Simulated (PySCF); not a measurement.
# From one method to the next for SH

Starting from one script, swap the method and compare what comes out for SH.

Method: method and basis as typed in the scripts; program: PySCF 2.14.0.

1 further run of the same task is left out (it didn't finish).

**1. Starting geometry**

SH: 2 atoms, charge 0, spin multiplicity 2.

Bond lengths: H1–S2 1.305 Å.

**2. The base run**

File input.py:

```python
from pyscf import gto, dft

mol = gto.M(
    atom='H 0 0 0; S 0 0 1.305',
    basis='crenbl',
    ecp={'S': 'crenbl'},
    charge=0,
    spin=1,
    verbose=4,
)
mf = dft.UKS(mol, xc='b3lyp')
mf.kernel()
mf.mulliken_pop()
mf.dip_moment()
print('orbital energies (hartree):', [e[max(0, n-3):n+3].round(4) for e, n in zip(mf.mo_energy, mol.nelec)])
```

On the command line:

```console
OMP_NUM_THREADS=1 python input.py
```

The log of this run is left out.

It gives: E(SCF) = -10.707926 Eh, 8 cycles, ⟨S²⟩ = 0.751, μ = 1.32 D.

The bond length is a typed value, not an optimised one.

**3. EOM-EA (UHF)**

Run 1 changes step after the SCF: analyze → eomea; SCF type: UKS → UHF; functional: b3lyp → none (Hartree–Fock); number of roots: none → 3.

input.py, as its differences from that of step 2:

```diff
@@ -1,2 +1,2 @@
-from pyscf import gto, dft
+from pyscf import gto, scf, cc
 
@@ -10,5 +10,8 @@
 )
-mf = dft.UKS(mol, xc='b3lyp')
+mf = scf.UHF(mol)
 mf.kernel()
-mf.mulliken_pop()
+mycc = cc.CCSD(mf)
+mycc.kernel()
+e = mycc.eaccsd(nroots=3)[0]
+print('roots (eV) =', (e*27.211386).round(3))
 mf.dip_moment()
```

On the command line:

```console
OMP_NUM_THREADS=1 python input.py
```

The log of the run:

```text
PySCF version 2.14.0

[INPUT] verbose = 4
[INPUT] num. atoms = 2
[INPUT] num. electrons = 7
[INPUT] charge = 0
[INPUT] spin (= nelec alpha-beta = 2S) = 1
[INPUT] symmetry False subgroup None
[INPUT] Mole.unit = angstrom
[INPUT] Symbol           X                Y                Z      unit          X                Y                Z       unit  Magmom
[INPUT]  1 H      0.000000000000   0.000000000000   0.000000000000 AA    0.000000000000   0.000000000000   0.000000000000 Bohr   0.0
[INPUT]  2 S      0.000000000000   0.000000000000   1.305000000000 AA    0.000000000000   0.000000000000   2.466092592557 Bohr   0.0

nuclear repulsion = 2.43299867089655
number of shells = 12
number of NR pGTOs = 20
number of NR cGTOs = 20
basis = crenbl
ecp = {'S': 'crenbl'}

******** <class 'pyscf.scf.uhf.UHF'> ********
method = UHF
initial guess = minao
damping factor = 0
level_shift factor = 0
DIIS = <class 'pyscf.scf.diis.CDIIS'>
diis_start_cycle = 1
diis_space = 8
diis_damp = 0
SCF conv_tol = 1e-09
SCF conv_tol_grad = None
SCF max_cycles = 50
direct_scf = True
direct_scf_tol = 1e-13
number electrons alpha = 4  beta = 3
Set gradient conv threshold to 3.16228e-05
init E= -0.190749095122099
[... the frontier-level lines of each cycle are left out ...]

cycle= 1 E= -10.4786192072011  delta_E= -10.3  |g|= 0.296  |ddm|= 1.24
cycle= 2 E= -10.4964669011441  delta_E= -0.0178  |g|= 0.0208  |ddm|= 0.173
cycle= 3 E= -10.4968555678199  delta_E= -0.000389  |g|= 0.00665  |ddm|= 0.0326
cycle= 4 E= -10.4969169740988  delta_E= -6.14e-05  |g|= 0.00307  |ddm|= 0.0121
cycle= 5 E= -10.4969355704719  delta_E= -1.86e-05  |g|= 0.00134  |ddm|= 0.00761
cycle= 6 E= -10.49694080489  delta_E= -5.23e-06  |g|= 0.000492  |ddm|= 0.00523
cycle= 7 E= -10.4969416422368  delta_E= -8.37e-07  |g|= 0.000126  |ddm|= 0.0026
cycle= 8 E= -10.4969416862795  delta_E= -4.4e-08  |g|= 2.27e-05  |ddm|= 0.000654
cycle= 9 E= -10.4969416870964  delta_E= -8.17e-10  |g|= 2.73e-06  |ddm|= 7.35e-05
Extra cycle  E= -10.4969416871045  delta_E= -8.13e-12  |g|= 1.13e-06  |ddm|= 5.77e-06
converged SCF energy = -10.4969416871045  <S^2> = 0.75272845  2S+1 = 2.0027266

******** <class 'pyscf.cc.uccsd.UCCSD'> ********
CC2 = 0
CCSD nocc = (np.int64(4), np.int64(3)), nmo = (20, 20)
max_cycle = 50
direct = 0
conv_tol = 1e-07
conv_tol_normt = 1e-06
diis_space = 6
diis_start_cycle = 0
diis_start_energy_diff = 1e+09
Init t2, MP2 energy = -0.0396204987692824
Init E_corr(UCCSD) = -0.039620498770374
cycle = 1  E_corr(UCCSD) = -0.047470328984499  dE = -0.00784983021  norm(t1,t2) = 0.0330142
cycle = 2  E_corr(UCCSD) = -0.0496588463142333  dE = -0.00218851733  norm(t1,t2) = 0.0121556
cycle = 3  E_corr(UCCSD) = -0.0508638422153532  dE = -0.0012049959  norm(t1,t2) = 0.00533012
cycle = 4  E_corr(UCCSD) = -0.0508553367943229  dE = 8.50542103e-06  norm(t1,t2) = 0.0013823
cycle = 5  E_corr(UCCSD) = -0.0508681083318294  dE = -1.27715375e-05  norm(t1,t2) = 0.000495106
cycle = 6  E_corr(UCCSD) = -0.0508684031363386  dE = -2.94804509e-07  norm(t1,t2) = 0.000127256
cycle = 7  E_corr(UCCSD) = -0.050868113674691  dE = 2.89461648e-07  norm(t1,t2) = 3.69366e-05
cycle = 8  E_corr(UCCSD) = -0.0508682077012325  dE = -9.40265416e-08  norm(t1,t2) = 1.1643e-05
cycle = 9  E_corr(UCCSD) = -0.0508682217453805  dE = -1.4044148e-08  norm(t1,t2) = 3.42156e-06
cycle = 10  E_corr(UCCSD) = -0.0508681982837423  dE = 2.34616382e-08  norm(t1,t2) = 4.97203e-07
UCCSD converged
E(UCCSD) = -10.54780988538828  E_corr = -0.05086819828374229

******** <class 'pyscf.cc.eom_uccsd.EOMEA'> ********
max_space = 20
max_cycle = 50
conv_tol = 1e-07
partition = None
EOM-CCSD root 0 E = -0.03717497650937186  qpwt = 0.96415  conv = True
EOM-CCSD root 1 E = 0.1507090235640417  qpwt = 0.977196  conv = True
EOM-CCSD root 2 E = 0.157642800685927  qpwt = 0.897678  conv = True
roots (eV) = [-1.012  4.101  4.29 ]
Dipole moment(X, Y, Z, Debye): -0.00000,  0.00000, -1.43131
orbital energies (hartree): [array([-0.5503, -0.4637, -0.4071,  0.1622,  0.4387,  0.6354]), array([-0.9135, -0.5226, -0.3742,  0.0056,  0.1731,  0.4486])]
```

It took 1.8 s on 1 thread of Arm Neoverse N1, shared host.

Outcome: E(SCF) = -10.496942 Eh, 9 cycles, E(CCSD) − E(SCF) = -0.05087 Eh, ⟨S²⟩ = 0.753, μ = 1.43 D, attachment roots -1.012, 4.101, 4.290 eV.

Positive EA roots mean that the added electron is unbound.

**4. EOM-EA (UHF)**

Run 2 changes step after the SCF: analyze → eomea; SCF type: UKS → UHF; functional: b3lyp → none (Hartree–Fock); number of roots: none → 6.

input.py, as its differences from that of step 2:

```diff
@@ -1,2 +1,2 @@
-from pyscf import gto, dft
+from pyscf import gto, scf, cc
 
@@ -10,5 +10,8 @@
 )
-mf = dft.UKS(mol, xc='b3lyp')
+mf = scf.UHF(mol)
 mf.kernel()
-mf.mulliken_pop()
+mycc = cc.CCSD(mf)
+mycc.kernel()
+e = mycc.eaccsd(nroots=6)[0]
+print('roots (eV) =', (e*27.211386).round(3))
 mf.dip_moment()
```

On the command line:

```console
OMP_NUM_THREADS=1 python input.py
```

The log of the run:

```text
PySCF version 2.14.0

[INPUT] verbose = 4
[INPUT] num. atoms = 2
[INPUT] num. electrons = 7
[INPUT] charge = 0
[INPUT] spin (= nelec alpha-beta = 2S) = 1
[INPUT] symmetry False subgroup None
[INPUT] Mole.unit = angstrom
[INPUT] Symbol           X                Y                Z      unit          X                Y                Z       unit  Magmom
[INPUT]  1 H      0.000000000000   0.000000000000   0.000000000000 AA    0.000000000000   0.000000000000   0.000000000000 Bohr   0.0
[INPUT]  2 S      0.000000000000   0.000000000000   1.305000000000 AA    0.000000000000   0.000000000000   2.466092592557 Bohr   0.0

nuclear repulsion = 2.43299867089655
number of shells = 12
number of NR pGTOs = 20
number of NR cGTOs = 20
basis = crenbl
ecp = {'S': 'crenbl'}

******** <class 'pyscf.scf.uhf.UHF'> ********
method = UHF
initial guess = minao
damping factor = 0
level_shift factor = 0
DIIS = <class 'pyscf.scf.diis.CDIIS'>
diis_start_cycle = 1
diis_space = 8
diis_damp = 0
SCF conv_tol = 1e-09
SCF conv_tol_grad = None
SCF max_cycles = 50
direct_scf = True
direct_scf_tol = 1e-13
number electrons alpha = 4  beta = 3
Set gradient conv threshold to 3.16228e-05
init E= -0.190749095122099
[... the frontier-level lines of each cycle are left out ...]

cycle= 1 E= -10.4786192072011  delta_E= -10.3  |g|= 0.296  |ddm|= 1.24
cycle= 2 E= -10.4964669011441  delta_E= -0.0178  |g|= 0.0208  |ddm|= 0.173
cycle= 3 E= -10.4968555678199  delta_E= -0.000389  |g|= 0.00665  |ddm|= 0.0326
cycle= 4 E= -10.4969169740988  delta_E= -6.14e-05  |g|= 0.00307  |ddm|= 0.0121
cycle= 5 E= -10.4969355704719  delta_E= -1.86e-05  |g|= 0.00134  |ddm|= 0.00761
cycle= 6 E= -10.49694080489  delta_E= -5.23e-06  |g|= 0.000492  |ddm|= 0.00523
cycle= 7 E= -10.4969416422368  delta_E= -8.37e-07  |g|= 0.000126  |ddm|= 0.0026
cycle= 8 E= -10.4969416862795  delta_E= -4.4e-08  |g|= 2.27e-05  |ddm|= 0.000654
cycle= 9 E= -10.4969416870964  delta_E= -8.17e-10  |g|= 2.73e-06  |ddm|= 7.35e-05
Extra cycle  E= -10.4969416871045  delta_E= -8.13e-12  |g|= 1.13e-06  |ddm|= 5.77e-06
converged SCF energy = -10.4969416871045  <S^2> = 0.75272845  2S+1 = 2.0027266

******** <class 'pyscf.cc.uccsd.UCCSD'> ********
CC2 = 0
CCSD nocc = (np.int64(4), np.int64(3)), nmo = (20, 20)
max_cycle = 50
direct = 0
conv_tol = 1e-07
conv_tol_normt = 1e-06
diis_space = 6
diis_start_cycle = 0
diis_start_energy_diff = 1e+09
Init t2, MP2 energy = -0.0396204987692824
Init E_corr(UCCSD) = -0.039620498770374
cycle = 1  E_corr(UCCSD) = -0.047470328984499  dE = -0.00784983021  norm(t1,t2) = 0.0330142
cycle = 2  E_corr(UCCSD) = -0.0496588463142333  dE = -0.00218851733  norm(t1,t2) = 0.0121556
cycle = 3  E_corr(UCCSD) = -0.0508638422153532  dE = -0.0012049959  norm(t1,t2) = 0.00533012
cycle = 4  E_corr(UCCSD) = -0.0508553367943229  dE = 8.50542103e-06  norm(t1,t2) = 0.0013823
cycle = 5  E_corr(UCCSD) = -0.0508681083318294  dE = -1.27715375e-05  norm(t1,t2) = 0.000495106
cycle = 6  E_corr(UCCSD) = -0.0508684031363386  dE = -2.94804509e-07  norm(t1,t2) = 0.000127256
cycle = 7  E_corr(UCCSD) = -0.050868113674691  dE = 2.89461648e-07  norm(t1,t2) = 3.69366e-05
cycle = 8  E_corr(UCCSD) = -0.0508682077012325  dE = -9.40265416e-08  norm(t1,t2) = 1.1643e-05
cycle = 9  E_corr(UCCSD) = -0.0508682217453805  dE = -1.4044148e-08  norm(t1,t2) = 3.42156e-06
cycle = 10  E_corr(UCCSD) = -0.0508681982837423  dE = 2.34616382e-08  norm(t1,t2) = 4.97203e-07
UCCSD converged
E(UCCSD) = -10.54780988538828  E_corr = -0.05086819828374229

******** <class 'pyscf.cc.eom_uccsd.EOMEA'> ********
max_space = 20
max_cycle = 50
conv_tol = 1e-07
partition = None
EOM-CCSD root 0 E = -0.03717497650937125  qpwt = 0.96415  conv = True
EOM-CCSD root 1 E = 0.1507090235640423  qpwt = 0.977196  conv = True
EOM-CCSD root 2 E = 0.1576428039721703  qpwt = 0.897678  conv = True
EOM-CCSD root 3 E = 0.1812744482391992  qpwt = 4.90103e-29  conv = True
EOM-CCSD root 4 E = 0.1825763943707009  qpwt = 1.15267e-28  conv = True
EOM-CCSD root 5 E = 0.1929655879357821  qpwt = 0.0869889  conv = True
roots (eV) = [-1.012  4.101  4.29   4.933  4.968  5.251]
Dipole moment(X, Y, Z, Debye): -0.00000,  0.00000, -1.43131
orbital energies (hartree): [array([-0.5503, -0.4637, -0.4071,  0.1622,  0.4387,  0.6354]), array([-0.9135, -0.5226, -0.3742,  0.0056,  0.1731,  0.4486])]
```

It took 2 s on 1 thread of Arm Neoverse N1, shared host.

Result: E(SCF) = -10.496942 Eh, 9 cycles, E(CCSD) − E(SCF) = -0.05087 Eh, ⟨S²⟩ = 0.753, μ = 1.43 D, attachment roots -1.012, 4.101, 4.290, 4.933, 4.968 eV.

Positive EA roots mean that the added electron is unbound.

**5. Revpbe**

Run 3 changes functional: b3lyp → revpbe.

input.py, as its differences from that of step 2:

```diff
@@ -10,3 +10,3 @@
 )
-mf = dft.UKS(mol, xc='b3lyp')
+mf = dft.UKS(mol, xc='revpbe')
 mf.kernel()
```

On the command line:

```console
OMP_NUM_THREADS=1 python input.py
```

The log of the run:

```text
PySCF version 2.14.0

[INPUT] verbose = 4
[INPUT] num. atoms = 2
[INPUT] num. electrons = 7
[INPUT] charge = 0
[INPUT] spin (= nelec alpha-beta = 2S) = 1
[INPUT] symmetry False subgroup None
[INPUT] Mole.unit = angstrom
[INPUT] Symbol           X                Y                Z      unit          X                Y                Z       unit  Magmom
[INPUT]  1 H      0.000000000000   0.000000000000   0.000000000000 AA    0.000000000000   0.000000000000   0.000000000000 Bohr   0.0
[INPUT]  2 S      0.000000000000   0.000000000000   1.305000000000 AA    0.000000000000   0.000000000000   2.466092592557 Bohr   0.0

nuclear repulsion = 2.43299867089655
number of shells = 12
number of NR pGTOs = 20
number of NR cGTOs = 20
basis = crenbl
ecp = {'S': 'crenbl'}

******** <class 'pyscf.dft.uks.UKS'> ********
method = UKS
initial guess = minao
damping factor = 0
level_shift factor = 0
DIIS = <class 'pyscf.scf.diis.CDIIS'>
diis_start_cycle = 1
diis_space = 8
diis_damp = 0
SCF conv_tol = 1e-09
SCF conv_tol_grad = None
SCF max_cycles = 50
direct_scf = True
direct_scf_tol = 1e-13
number electrons alpha = 4  beta = 3
XC library pyscf.dft.libxc version 7.0.0
    S. Lehtola, C. Steigemann, M. J.T. Oliveira, and M. A.L. Marques.,  SoftwareX 7, 1–5 (2018)
XC functionals = revpbe
    Y. Zhang and W. Yang.,  Phys. Rev. Lett. 80, 890 (1998)
    J. P. Perdew, K. Burke, and M. Ernzerhof.,  Phys. Rev. Lett. 77, 3865 (1996)
    J. P. Perdew, K. Burke, and M. Ernzerhof.,  Phys. Rev. Lett. 78, 1396 (1997)
radial grids:
    Treutler-Ahlrichs [JCP 102, 346 (1995); DOI:10.1063/1.469408] (M4) radial grids

becke partition: Becke, JCP 88, 2547 (1988); DOI:10.1063/1.454033
pruning grids: <function nwchem_prune>
grids dens level: 3
symmetrized grids: False
atomic radii adjust function: <function treutler_atomic_radii_adjust>
small_rho_cutoff = 0
Set gradient conv threshold to 3.16228e-05
tot grids = 28688
init E= -0.680354396475728
[... the frontier-level lines of each cycle are left out ...]

cycle= 1 E= -10.7093565743523  delta_E=  -10  |g|= 0.115  |ddm|= 1.17
cycle= 2 E= -10.7101309239651  delta_E= -0.000774  |g|= 0.106  |ddm|= 0.381
cycle= 3 E= -10.7190123200569  delta_E= -0.00888  |g|= 0.00567  |ddm|= 0.198
cycle= 4 E= -10.7190421403226  delta_E= -2.98e-05  |g|= 0.000761  |ddm|= 0.0103
cycle= 5 E= -10.7190427645  delta_E= -6.24e-07  |g|= 0.000207  |ddm|= 0.00169
cycle= 6 E= -10.719042827813  delta_E= -6.33e-08  |g|= 3e-05  |ddm|= 0.000586
cycle= 7 E= -10.7190428290979  delta_E= -1.28e-09  |g|= 3.42e-06  |ddm|= 8.8e-05
cycle= 8 E= -10.7190428291169  delta_E= -1.9e-11  |g|= 3.49e-07  |ddm|= 1.25e-05
Extra cycle  E= -10.7190428291177  delta_E= -8.46e-13  |g|= 2.46e-07  |ddm|= 4.97e-06
converged SCF energy = -10.7190428291177  <S^2> = 0.75065276  2S+1 = 2.0006527
 ** Mulliken pop       alpha | beta **
pop of  0 H 1s        0.00333 | 0.00349
pop of  0 H 2s        0.05968 | 0.06222
pop of  0 H 3s        0.30664 | 0.32825
pop of  0 H 4s        0.06328 | 0.07405
pop of  1 S 3s       -0.00003 | -0.00003
pop of  1 S 4s       -0.11582 | -0.11377
pop of  1 S 5s        0.64680 | 0.63501
pop of  1 S 6s        0.46348 | 0.46014
pop of  1 S 3px      -0.00029 | -0.00029
pop of  1 S 3py      -0.00030 | -0.00001
pop of  1 S 3pz      -0.00017 | -0.00017
pop of  1 S 4px      -0.00496 | -0.00462
pop of  1 S 4py      -0.00546 | -0.00017
pop of  1 S 4pz      -0.00362 | -0.00343
pop of  1 S 5px       0.46387 | 0.44023
pop of  1 S 5py       0.49141 | 0.01651
pop of  1 S 5pz       0.33637 | 0.32384
pop of  1 S 6px       0.54138 | 0.52854
pop of  1 S 6py       0.51435 | 0.01982
pop of  1 S 6pz       0.24006 | 0.23038
In total             4.00000 | 3.00000
 ** Mulliken atomic charges   ( Nelec_alpha | Nelec_beta ) **
charge of  0H =      0.09904  (     0.43294      0.46802 )
charge of  1S =     -0.09904  (     3.56706      2.53198 )
Dipole moment(X, Y, Z, Debye):  0.00000, -0.00000, -1.32877
orbital energies (hartree): [array([-0.3706, -0.2821, -0.2305,  0.0093,  0.2622,  0.4246]), array([-0.6614, -0.3563, -0.216 , -0.205 ,  0.0174,  0.2713])]
```

Run time: 1.8 s. Hardware: 1 thread of Arm Neoverse N1, shared host.

This run: E(SCF) = -10.719043 Eh, 8 cycles, ⟨S²⟩ = 0.751, μ = 1.33 D.

**6. Side by side**

```csv
run,E(SCF) (hartree),from base (eV),cycles,"gap, α spin (eV)",SCF dipole (D),after the SCF
base,-10.707926,0,8,8.28,1.32,n/a
EOM-EA (UHF),-10.496942,not comparable,9,15.49,1.43,"CCSD correlation -1.384 eV, first root -1.01 eV"
EOM-EA (UHF),-10.496942,not comparable,9,15.49,1.43,"CCSD correlation -1.384 eV, first root -1.01 eV"
revpbe,-10.719043,not comparable,8,6.53,1.33,n/a
```

Wall time on 1 thread of Arm Neoverse N1, shared host, start-up included: base 2 s; EOM-EA (UHF) 1.8 s; EOM-EA (UHF) 2 s; revpbe 1.8 s.

**Reading.** The α-spin gap between the frontier levels is 6.5 eV with revpbe (0 % exact exchange) and 8.3 eV with b3lyp (20 %): exact exchange opens it. A lower total energy from another functional means nothing by itself.
